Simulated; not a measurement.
**CH₅NO₂: single points with varied inputs**

Aim: run CH₅NO₂ under a spread of inputs, and see what each costs and gives.

Method: the settings change from run to run; program: unnamed code, Gaussian basis.

## Step 1: The geometry

The structure was relaxed beforehand with PBE0-D4 in a triple-zeta def2 set.

SMILES `NC(O)O`, 9 atoms, charge 0, spin multiplicity 1.

Atoms are counted from 1 here; the program's logs count them from 0.

Bond lengths: N1–C2 1.431 Å, N1–H5 1.011 Å, N1–H6 1.011 Å, C2–O3 1.398 Å, C2–O4 1.390 Å, C2–H7 1.101 Å, O3–H8 0.961 Å, O4–H9 0.966 Å. Angles: C2–N1–H5 110.6°, C2–N1–H6 110.7°, H5–N1–H6 109.4°, N1–C2–O3 105.1°, N1–C2–O4 110.0°, N1–C2–H7 114.9°, O3–C2–O4 112.8°, O3–C2–H7 110.0°, O4–C2–H7 104.3°, C2–O3–H8 107.2°, C2–O4–H9 105.7°.

## Step 2: B3LYP/STO-3G

This run has multiplicity 3.

File in.yaml:

```yaml
crystal:
  periodic: [false, false, false]
  atoms:
    - {symbol: N, position_ang: [-0.390370, 0.997679, -0.461514]}
    - {symbol: C, position_ang: [0.291012, -0.141897, 0.073161]}
    - {symbol: O, position_ang: [-0.177004, -1.228450, -0.672434]}
    - {symbol: O, position_ang: [0.019562, -0.263663, 1.431256]}
    - {symbol: H, position_ang: [-0.387225, 0.972503, -1.472461]}
    - {symbol: H, position_ang: [0.044207, 1.854115, -0.146162]}
    - {symbol: H, position_ang: [1.389918, -0.093287, 0.019138]}
    - {symbol: H, position_ang: [0.230542, -2.019401, -0.309235]}
    - {symbol: H, position_ang: [-0.932043, -0.123897, 1.521151]}
basis:
  gaussian: {orbitals: STO-3G}
magnetization: {spin_polarized: true, initial_magnetization: 2}
hamiltonian: {xc: {name: B3LYP}}
```

Started as:

```console
> dft run in.yaml --threads 2 --pin off --events-out ev --progress --plain --max-ram 4352MiB
```

Output:

```text
Functional definition: B3LYP
  name "B3LYP"
  cite "Stephens, Devlin, Chabalowski & Frisch, J. Phys. Chem. 98, 11623 (1994) doi:10.1021/j100096a001"
  cite "Becke, Phys. Rev. A 38, 3098 (1988) doi:10.1103/PhysRevA.38.3098"
  cite "Lee, Yang & Parr, Phys. Rev. B 37, 785 (1988) doi:10.1103/PhysRevB.37.785"
  cite "Vosko, Wilk & Nusair, Can. J. Phys. 58, 1200 (1980) doi:10.1139/p80-159"
  parameter a0 = 0.2
  parameter ax = 0.72
  parameter ac = 0.81
  exchange = (1 - a0 - ax)*slater_x + ax*b88_x + a0*exact_x
  correlation = (1 - ac)*vwn_rpa_c + ac*lyp_c
362 factors; integrals over basis functions are off by at most 4.1e-5 eV
mean field evaluation 1: about -6597.9410 eV, gradient 1.5e1 eV
mean field evaluation 2: about -6589.1359 eV, gradient 3.6e1 eV
mean field evaluation 4: about -6599.5333 eV, gradient 6.5e0 eV
mean field evaluation 8: about -6599.9477 eV, gradient 4.4e-1 eV
mean field evaluation 16: about -6599.9765 eV, gradient 2.2e-3 eV
mean field evaluation 32: about -6598.3790 eV, gradient 1.3e1 eV
mean field -6599.97653300 eV, -242.5446639629 hartree, gradient 1.0e-5 eV, S^2 2.002338; 5 other end points of the search recorded, 0 dependent functions left out
reference -6599.97669706 eV, -242.5446699919 hartree; 18, 16 occupied and 7, 9 virtual orbitals, 362 factors
Total energy: -6599.97669706 eV, -242.5446699919 hartree
```

Run time: 1.2 s. Hardware: 2 threads of Arm Neoverse V2, shared host.

⟨S²⟩ 2.002.

## Step 3: B97/pcseg-2

This run has a grid of angular degree 47.

in.yaml, as its differences from that of step 2:

```diff
@@ -13,4 +13,3 @@
 basis:
-  gaussian: {orbitals: STO-3G}
-magnetization: {spin_polarized: true, initial_magnetization: 2}
-hamiltonian: {xc: {name: B3LYP}}
+  gaussian: {orbitals: pcseg-2, final_grid: {core_spheres: 20, valence_spheres: 16, degree: 47}}
+hamiltonian: {xc: {name: B97}}
```

The command is unchanged.

Output, cut to the lines that bear on the results:

```text
Functional definition: B97
  name "B97"
  cite "Becke, J. Chem. Phys. 107, 8554 (1997) doi:10.1063/1.475007"
[...]
      + integral(e_c_pw_opposite_spin*poly(b97_u_opposite, cos0, cos1, cos2))
880 factors; their error is unknown
[...]
mean field -6703.23270486 eV, -246.3392582892 hartree, gradient 6.2e-5 eV, S^2 0.000000; 0 other end points of the search recorded, 0 dependent functions left out
reference -6703.23273018 eV, -246.3392592199 hartree; 17, 17 occupied and 173, 173 virtual orbitals, 880 factors
Total energy: -6703.23273018 eV, -246.3392592199 hartree
```

Wall time 3.5 s (2 threads of Arm Neoverse V2, shared host).

## Step 4: SVWN5/ANO-RCC-VTZP

in.yaml, as its differences from that of step 3:

```diff
@@ -13,3 +13,4 @@
 basis:
-  gaussian: {orbitals: pcseg-2, final_grid: {core_spheres: 20, valence_spheres: 16, degree: 47}}
-hamiltonian: {xc: {name: B97}}
+  gaussian: {orbitals: ANO-RCC-VTZP}
+hamiltonian: {xc: {name: SVWN5}}
+output: {forces: true}
```

Same command.

Output, cut to the lines that bear on the results:

```text
Functional definition: SVWN5
  name "SVWN5"
  cite "Dirac, Proc. Camb. Phil. Soc. 26, 376 (1930) doi:10.1017/S0305004100016108"
  cite "Slater, Phys. Rev. 81, 385 (1951) doi:10.1103/PhysRev.81.385"
  cite "Vosko, Wilk & Nusair, Can. J. Phys. 58, 1200 (1980) doi:10.1139/p80-159"
[...]
1171 factors; their error is unknown
[...]
mean field -6658.70040035 eV, -244.7027262838 hartree, gradient 3.0e-5 eV, S^2 0.000000; 0 other end points of the search recorded, 0 dependent functions left out
[...]
reference -6658.70046488 eV, -244.7027286552 hartree; 17, 17 occupied and 173, 173 virtual orbitals, 1171 factors
Total energy: -6658.70046488 eV, -244.7027286552 hartree
Relativity: scalar
Atom 0 at    -0.390370     0.997679    -0.461514 Å, force    -0.030376    -0.588079     0.395518 eV/Å
Atom 1 at     0.291012    -0.141897     0.073161 Å, force    -0.439180     0.086052     0.028499 eV/Å
Atom 2 at    -0.177004    -1.228450    -0.672434 Å, force    -0.241780     0.622700    -0.178057 eV/Å
Atom 3 at     0.019562    -0.263663     1.431256 Å, force     0.661510    -0.084309    -0.201185 eV/Å
Atom 4 at    -0.387225     0.972503    -1.472461 Å, force    -0.048647    -0.038069    -0.476322 eV/Å
Atom 5 at     0.044207     1.854115    -0.146162 Å, force     0.160285     0.387342     0.169034 eV/Å
Atom 6 at     1.389918    -0.093287     0.019138 Å, force     0.330462     0.001180     0.006330 eV/Å
Atom 7 at     0.230542    -2.019401    -0.309235 Å, force     0.247110    -0.501393     0.217925 eV/Å
Atom 8 at    -0.932043    -0.123897     1.521151 Å, force    -0.639384     0.114576     0.038257 eV/Å
Dipole moment:     0.191602     0.113480    -0.125061 e Å
```

It took 3.7 s on 2 threads of Arm Neoverse V2, shared host.

Largest force 0.709 eV/Å, dipole 1.23 D.

## Step 5: PBE0/6-31G

This run has atoms shaken by 0.15 Å, D4 dispersion, the search for lower states set to full.

File in.yaml:

```yaml
crystal:
  periodic: [false, false, false]
  atoms:
    - {symbol: N, position_ang: [-0.183728, 1.127770, -0.355801]}
    - {symbol: C, position_ang: [0.113037, -0.265226, -0.143555]}
    - {symbol: O, position_ang: [-0.274604, -1.107001, -0.616247]}
    - {symbol: O, position_ang: [0.148477, -0.425793, 1.613431]}
    - {symbol: H, position_ang: [-0.512239, 1.078576, -1.464503]}
    - {symbol: H, position_ang: [0.075254, 1.737926, 0.120160]}
    - {symbol: H, position_ang: [1.209405, -0.194530, 0.096099]}
    - {symbol: H, position_ang: [0.377403, -1.861363, -0.332725]}
    - {symbol: H, position_ang: [-1.093661, -0.185960, 1.458641]}
basis:
  gaussian: {orbitals: 6-31G}
hamiltonian: {xc: {name: PBE0}, dispersion: d4}
scf: {lower_state_search: full}
output: {forces: true}
```

The command is unchanged.

Output, cut to the lines that bear on the results:

```text
Functional definition: PBE0
  name "PBE0"
  cite "Adamo & Barone, J. Chem. Phys. 110, 6158 (1999) doi:10.1063/1.478522"
  cite "Perdew, Burke & Ernzerhof, Phys. Rev. Lett. 77, 3865 (1996) doi:10.1103/PhysRevLett.77.3865"
  parent pbe
[...]
571 factors; integrals over basis functions are off by at most 2.8e-4 eV
[...]
mean field -6682.69560686 eV, -245.5845338585 hartree, gradient 3.5e-5 eV, S^2 0.000000; 0 other end points of the search recorded, 0 dependent functions left out
[...]
reference -6682.69562092 eV, -245.5845343749 hartree; 17, 17 occupied and 29, 29 virtual orbitals, 571 factors
Total energy: -6682.79817795 eV, -245.5883032765 hartree
Atom 0 at    -0.183728     1.127770    -0.355801 Å, force    -9.193768   -16.760008   -15.929055 eV/Å
Atom 1 at     0.113037    -0.265226    -0.143555 Å, force    19.753635    33.204006    20.974304 eV/Å
Atom 2 at    -0.274604    -1.107001    -0.616247 Å, force   -12.856514   -31.203173   -16.391565 eV/Å
Atom 3 at     0.148477    -0.425793     1.613431 Å, force    -6.797668     1.105054    -2.038161 eV/Å
Atom 4 at    -0.512239     1.078576    -1.464503 Å, force     0.982168     2.021095     4.141528 eV/Å
Atom 5 at     0.075254     1.737926     0.120160 Å, force     5.620988    12.998074     9.787141 eV/Å
Atom 6 at     1.209405    -0.194530     0.096099 Å, force     0.319568    -0.554736    -1.118252 eV/Å
Atom 7 at     0.377403    -1.861363    -0.332725 Å, force    -2.446735     0.174765    -1.306490 eV/Å
Atom 8 at    -1.093661    -0.185960     1.458641 Å, force     4.618324    -0.985077     1.880549 eV/Å
Dipole moment:     0.062593    -0.153498    -0.785138 e Å
```

Wall time 0.95 s (2 threads of Arm Neoverse V2, shared host).

Largest force 43.962 eV/Å, dipole 3.85 D.

## Step 6: B2PLYP/cc-pVTZ

Set apart from the defaults: finite nuclei, relativity set to none, high accuracy.

File in.yaml:

```yaml
crystal:
  periodic: [false, false, false]
  atoms:
    - {symbol: N, position_ang: [-0.390370, 0.997679, -0.461514]}
    - {symbol: C, position_ang: [0.291012, -0.141897, 0.073161]}
    - {symbol: O, position_ang: [-0.177004, -1.228450, -0.672434]}
    - {symbol: O, position_ang: [0.019562, -0.263663, 1.431256]}
    - {symbol: H, position_ang: [-0.387225, 0.972503, -1.472461]}
    - {symbol: H, position_ang: [0.044207, 1.854115, -0.146162]}
    - {symbol: H, position_ang: [1.389918, -0.093287, 0.019138]}
    - {symbol: H, position_ang: [0.230542, -2.019401, -0.309235]}
    - {symbol: H, position_ang: [-0.932043, -0.123897, 1.521151]}
basis:
  gaussian: {orbitals: cc-pVTZ, nuclear_model: gaussian}
hamiltonian: {xc: {name: B2PLYP}, pseudopotentials: {relativity: none}}
accuracy: high
output: {forces: true}
```

Launched as before.

Output, cut to the lines that bear on the results:

```text
Functional definition: B2PLYP
  name "B2PLYP"
  cite "Grimme, J. Chem. Phys. 124, 034108 (2006) doi:10.1063/1.2148954"
  cite "Becke, Phys. Rev. A 38, 3098 (1988) doi:10.1103/PhysRevA.38.3098"
  cite "Lee, Yang & Parr, Phys. Rev. B 37, 785 (1988) doi:10.1103/PhysRevB.37.785"
[...]
3471 factors; integrals over basis functions are off by at most 3.4e-9 eV
[...]
mean field -6692.80551521 eV, -245.9560661375 hartree, gradient 6.1e-8 eV, S^2 0.000000; 0 other end points of the search recorded, 0 dependent functions left out
4 core orbitals not correlated: weight in the atoms' cores, before any rotation towards them, 1.000 or more for the frozen orbitals, at most 0.000 for the correlated occupied ones
reference -6692.80553926 eV, -245.9560670214 hartree; 13, 13 occupied and 173, 173 virtual orbitals, 3471 factors
second order -28.32573080 eV of doubles, -0.00000000 eV of singles
[...]
Total energy: -6700.45348658 eV, -246.2371239012 hartree
Atom 0 at    -0.390370     0.997679    -0.461514 Å, force    -0.131152     0.195415    -0.110556 eV/Å
Atom 1 at     0.291012    -0.141897     0.073161 Å, force     0.428168     0.068571    -0.056824 eV/Å
Atom 2 at    -0.177004    -1.228450    -0.672434 Å, force    -0.105642    -0.216723    -0.174493 eV/Å
Atom 3 at     0.019562    -0.263663     1.431256 Å, force    -0.054613    -0.012519     0.314056 eV/Å
Atom 4 at    -0.387225     0.972503    -1.472461 Å, force     0.022638     0.021559     0.052374 eV/Å
Atom 5 at     0.044207     1.854115    -0.146162 Å, force    -0.009546    -0.043380    -0.038759 eV/Å
Atom 6 at     1.389918    -0.093287     0.019138 Å, force    -0.163398    -0.005231     0.017964 eV/Å
Atom 7 at     0.230542    -2.019401    -0.309235 Å, force     0.000255    -0.001247    -0.000287 eV/Å
Atom 8 at    -0.932043    -0.123897     1.521151 Å, force     0.013291    -0.006445    -0.003476 eV/Å
Dipole moment:     0.184810     0.092533    -0.109418 e Å
```

Run time: 40 s. Hardware: 2 threads of Arm Neoverse V2, shared host; peak memory 1 GiB.

Largest force 0.437 eV/Å, dipole 1.12 D.

## Step 7: wB97X-V/def2-TZVPD

in.yaml, as its differences from that of step 6:

```diff
@@ -13,5 +13,4 @@
 basis:
-  gaussian: {orbitals: cc-pVTZ, nuclear_model: gaussian}
-hamiltonian: {xc: {name: B2PLYP}, pseudopotentials: {relativity: none}}
-accuracy: high
+  gaussian: {orbitals: def2-TZVPD}
+hamiltonian: {xc: {name: wB97X-V}}
 output: {forces: true}
```

Same command.

Output, cut to the lines that bear on the results:

```text
Functional definition: wB97X-V
  name "wB97X-V"
  cite "Mardirossian & Head-Gordon, Phys. Chem. Chem. Phys. 16, 9904 (2014) doi:10.1039/C3CP54374A"
  cite "Becke, J. Chem. Phys. 107, 8554 (1997) doi:10.1063/1.475007"
  cite "Vydrov & Van Voorhis, J. Chem. Phys. 133, 244103 (2010) doi:10.1063/1.3521275"
[...]
      + integral(e_c_pw_opposite_spin*poly(b97_u_opposite, cos0, cos1)) + vv10(b, c)
976 factors; their error is unknown
370 factors; integrals over basis functions are off by at most 1.1e-5 eV
[...]
mean field -6703.39058343 eV, -246.3450602199 hartree, gradient 9.8e-6 eV, S^2 0.000000; 0 other end points of the search recorded, 0 dependent functions left out
[...]
reference -6703.39058100 eV, -246.3450601304 hartree; 17, 17 occupied and 182, 182 virtual orbitals, 976 factors
Total energy: -6703.39058100 eV, -246.3450601304 hartree
Atom 0 at    -0.390370     0.997679    -0.461514 Å, force    -0.104556     0.160841    -0.053681 eV/Å
Atom 1 at     0.291012    -0.141897     0.073161 Å, force     0.283046     0.063492    -0.046301 eV/Å
Atom 2 at    -0.177004    -1.228450    -0.672434 Å, force    -0.090264    -0.148619    -0.111593 eV/Å
Atom 3 at     0.019562    -0.263663     1.431256 Å, force    -0.036896    -0.052517     0.224643 eV/Å
Atom 4 at    -0.387225     0.972503    -1.472461 Å, force    -0.013121     0.007697    -0.076699 eV/Å
Atom 5 at     0.044207     1.854115    -0.146162 Å, force     0.020252     0.085321     0.020317 eV/Å
Atom 6 at     1.389918    -0.093287     0.019138 Å, force     0.000781     0.007256    -0.031441 eV/Å
Atom 7 at     0.230542    -2.019401    -0.309235 Å, force     0.023852    -0.123814     0.009122 eV/Å
Atom 8 at    -0.932043    -0.123897     1.521151 Å, force    -0.083094     0.000344     0.065633 eV/Å
Dipole moment:     0.205976     0.100667    -0.114166 e Å
```

It took 8.5 s on 2 threads of Arm Neoverse V2, shared host; peak memory 0.52 GiB.

Largest force 0.294 eV/Å, dipole 1.23 D.

## Step 8: PBE0/aug-cc-pVTZ

Options: multiplicity 3.

in.yaml, as its differences from that of step 7:

```diff
@@ -13,4 +13,5 @@
 basis:
-  gaussian: {orbitals: def2-TZVPD}
-hamiltonian: {xc: {name: wB97X-V}}
+  gaussian: {orbitals: aug-cc-pVTZ}
+magnetization: {spin_polarized: true, initial_magnetization: 2}
+hamiltonian: {xc: {name: PBE0}}
 output: {forces: true}
```

The command is unchanged.

Output, cut to the lines that bear on the results:

```text
Functional definition: PBE0
  name "PBE0"
  cite "Adamo & Barone, J. Chem. Phys. 110, 6158 (1999) doi:10.1063/1.478522"
  cite "Perdew, Burke & Ernzerhof, Phys. Rev. Lett. 77, 3865 (1996) doi:10.1103/PhysRevLett.77.3865"
  parent pbe
[...]
1160 factors; their error is unknown
[...]
mean field -6691.89217575 eV, -245.9225015312 hartree, gradient 7.1e-5 eV, S^2 2.004449; 6 other end points of the search recorded, 0 dependent functions left out
[...]
reference -6691.89221680 eV, -245.9225030401 hartree; 18, 16 occupied and 281, 283 virtual orbitals, 1160 factors
Total energy: -6691.89221680 eV, -245.9225030401 hartree
Atom 0 at    -0.390370     0.997679    -0.461514 Å, force     2.711837    -1.328710    -0.145882 eV/Å
Atom 1 at     0.291012    -0.141897     0.073161 Å, force    -2.183545    -2.070377     0.918009 eV/Å
Atom 2 at    -0.177004    -1.228450    -0.672434 Å, force     0.280457     0.522376     0.122387 eV/Å
Atom 3 at     0.019562    -0.263663     1.431256 Å, force     0.010354     0.250041    -0.172084 eV/Å
Atom 4 at    -0.387225     0.972503    -1.472461 Å, force    -1.068432     0.028225    -1.696026 eV/Å
Atom 5 at     0.044207     1.854115    -0.146162 Å, force    -0.011024     2.126078     1.091189 eV/Å
Atom 6 at     1.389918    -0.093287     0.019138 Å, force     0.097186     0.962205    -0.483224 eV/Å
Atom 7 at     0.230542    -2.019401    -0.309235 Å, force     0.121616    -0.306888     0.022018 eV/Å
Atom 8 at    -0.932043    -0.123897     1.521151 Å, force     0.041549    -0.182950     0.343614 eV/Å
Dipole moment:    -0.238447    -0.751689     0.316549 e Å
```

Run time: 21 s. Hardware: 2 threads of Arm Neoverse V2, shared host; peak memory 1 GiB.

Largest force 3.146 eV/Å, dipole 4.08 D, ⟨S²⟩ 2.004.

## Step 9: LC-wPBE/aug-pcseg-2

This run has multiplicity 3, density fitting with cc-pVTZ-jkfit.

in.yaml, as its differences from that of step 8:

```diff
@@ -13,5 +13,4 @@
 basis:
-  gaussian: {orbitals: aug-cc-pVTZ}
+  gaussian: {orbitals: aug-pcseg-2, fitting: {mean_field: cc-pVTZ-jkfit}}
 magnetization: {spin_polarized: true, initial_magnetization: 2}
-hamiltonian: {xc: {name: PBE0}}
-output: {forces: true}
+hamiltonian: {xc: {name: LC-wPBE}}
```

Same command.

Output, cut to the lines that bear on the results:

```text
Functional definition: LC-wPBE
  name "LC-wPBE"
  cite "Vydrov & Scuseria, J. Chem. Phys. 125, 234109 (2006) doi:10.1063/1.2409292"
  cite "Heyd & Scuseria, J. Chem. Phys. 120, 7274 (2004) doi:10.1063/1.1668634"
  cite "Ernzerhof & Perdew, J. Chem. Phys. 109, 3313 (1998) doi:10.1063/1.476928"
  cite "Perdew, Burke & Ernzerhof, Phys. Rev. Lett. 77, 3865 (1996) doi:10.1103/PhysRevLett.77.3865"
  parent pbe
[...]
466 factors; integrals over basis functions are off by at most 7.9e-1 eV
466 factors; integrals over basis functions are off by at most 1.8e-2 eV
[...]
mean field -6695.37827269 eV, -246.0506132308 hartree, gradient 3.2e-5 eV, S^2 2.004264; 6 other end points of the search recorded, 0 dependent functions left out
reference -6695.37827270 eV, -246.0506132313 hartree; 18, 16 occupied and 281, 283 virtual orbitals, 466 factors
Total energy: -6695.37827270 eV, -246.0506132313 hartree
```

Wall time 19 s (2 threads of Arm Neoverse V2, shared host); peak memory 0.77 GiB.

⟨S²⟩ 2.004.

## Step 10: HSE06/def2-TZVPP

Options: charge -1, multiplicity 2, atoms shaken by 0.15 Å.

File in.yaml:

```yaml
crystal:
  periodic: [false, false, false]
  atoms:
    - {symbol: N, position_ang: [-0.833215, 1.140033, -0.720986]}
    - {symbol: C, position_ang: [0.300276, -0.074382, -0.066556]}
    - {symbol: O, position_ang: [-0.387786, -1.015814, -0.577081]}
    - {symbol: O, position_ang: [-0.107121, -0.344096, 1.325793]}
    - {symbol: H, position_ang: [-0.106643, 0.875359, -1.335067]}
    - {symbol: H, position_ang: [0.060680, 1.885152, -0.140415]}
    - {symbol: H, position_ang: [1.252126, -0.135449, 0.065849]}
    - {symbol: H, position_ang: [0.086835, -2.076984, -0.288801]}
    - {symbol: H, position_ang: [-1.096157, -0.013372, 1.663887]}
basis:
  gaussian: {orbitals: def2-TZVPP}
total_charge: -1
magnetization: {spin_polarized: true, initial_magnetization: 1}
hamiltonian: {xc: {name: HSE06}}
```

Launched as before.

Output, cut to the lines that bear on the results:

```text
Functional definition: HSE06
  name "HSE06"
  cite "Heyd, Scuseria & Ernzerhof, J. Chem. Phys. 118, 8207 (2003) doi:10.1063/1.1564060"
  cite "Krukau, Vydrov, Izmaylov & Scuseria, J. Chem. Phys. 125, 224106 (2006) doi:10.1063/1.2404663"
  cite "Heyd & Scuseria, J. Chem. Phys. 120, 7274 (2004) doi:10.1063/1.1668634"
  cite "Ernzerhof & Perdew, J. Chem. Phys. 109, 3313 (1998) doi:10.1063/1.476928"
  cite "Perdew, Burke & Ernzerhof, Phys. Rev. Lett. 77, 3865 (1996) doi:10.1103/PhysRevLett.77.3865"
  parent pbe
[...]
  # The whole range is PBE's own exchange, as in plane waves. The composition of these papers is wPBEh.
[...]
932 factors; their error is unknown
93 factors; integrals over basis functions are off by at most 4.6e-7 eV
[...]
mean field -6689.97616734 eV, -245.8520895209 hartree, gradient 2.0e-5 eV, S^2 0.758589; 4 other end points of the search recorded, 0 dependent functions left out
reference -6689.97620761 eV, -245.8520910008 hartree; 18, 17 occupied and 176, 177 virtual orbitals, 932 factors
Total energy: -6689.97620761 eV, -245.8520910008 hartree
```

It took 9 s on 2 threads of Arm Neoverse V2, shared host; peak memory 0.49 GiB.

⟨S²⟩ 0.759.

## Step 11: The runs in one table

```tsv
level	charge	multiplicity	geometry	functions	energy (eV)	time
B3LYP/STO-3G	0	3	relaxed	25	-6599.977	1.2 s
B97/pcseg-2	0	1	relaxed	190	-6703.233	3.5 s
SVWN5/ANO-RCC-VTZP	0	1	relaxed	190	-6658.700	3.7 s
PBE0/6-31G	0	1	shaken	46	-6682.798	0.95 s
B2PLYP/cc-pVTZ	0	1	relaxed	190	-6700.453	40 s
wB97X-V/def2-TZVPD	0	1	relaxed	199	-6703.391	8.5 s
PBE0/aug-cc-pVTZ	0	3	relaxed	299	-6691.892	21 s
LC-wPBE/aug-pcseg-2	0	3	relaxed	299	-6695.378	19 s
HSE06/def2-TZVPP	-1	2	shaken	194	-6689.976	9 s
```

## Step 12: Outcome

```
                                         quantity                 value
                                             runs                     9
                                         quickest    PBE0/6-31G, 0.95 s
                                          slowest  B2PLYP/cc-pVTZ, 40 s
spread of total energies, same state and geometry               44.7 eV
                  dipole, same state and geometry        1.12 to 1.23 D
```

What this shows: Run time spans a factor of 42, from PBE0/6-31G to B2PLYP/cc-pVTZ. The jobs differ in tasks and options as well as level. At the PBE0-D4/def2-TZVP geometry and in the same state, runs without warnings or point charges leave forces up to 0.71 eV/Å (SVWN5/ANO-RCC-VTZP), against 44.0 eV/Å where the atoms were moved. At that geometry and state the dipole changes by 10 % between the lowest and highest value.
